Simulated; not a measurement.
In plane-wave PAW PBEsol, RuO2 in the rutile structure (P4_2/mnm) relaxes to a = 4.467 Å, c = 3.093 Å. Ru has 6 nearest neighbours from 1.93 Å (octahedral); O has 3 nearest neighbours from 1.93 Å (trigonal planar). Its formation energy from the elements is -1.06 eV/atom, with no fitted shifts.

Electronic character: metallic (no gap). Gap from PBEsol with spin–orbit coupling: none (metallic).

The bulk modulus is 2770 kbar. The relaxed-ion elastic constants in GPa are C11 = 313, C12 = 267, C13 = 220, C33 = 569, C44 = 115, C66 = 235. The elastic constants imply a Debye temperature near 567 K. The highest mode at Γ lies at 711 cm⁻¹.

Measured, for comparison: a (Å) 4.497 [room temperature; as given in Zenji Hiroi, Progress in Solid State Chemistry (2015), arXiv:1503.02262] against 4.467; c (Å) 3.105 [room temperature; as given in Zenji Hiroi, Progress in Solid State Chemistry (2015), arXiv:1503.02262] against 3.093; B₀ (GPa) 270 [room temperature; as given in YANLING LI, ZHI ZENG, International Journal of Modern Physics C (2008), arXiv:0807.3251] against 277. The calculation is for a static lattice.

Symmetry was held in the PBEsol relaxation; of distortions, only those at the zone centre were tested. The run is not spin-polarised. As this level gives no gap, shear constants depend on the k-mesh and smearing (Fermi–Dirac, 0.1 eV here). As this level gives no gap, phonon frequencies hold no LO–TO term and depend on the k-mesh and smearing (Fermi–Dirac, 0.1 eV here). The references are the lowest solids computed at this level, not always the standard phases (solids in place of the gases). Scalar-relativistic: spin–orbit coupling is off unless named, which matters more the heavier the elements.

Potentials: the earlier of the program's two PAW sets. The files were generated under PBE; for other functionals the program regenerates the frozen cores, and for LDA and PBEsol the local potential too.
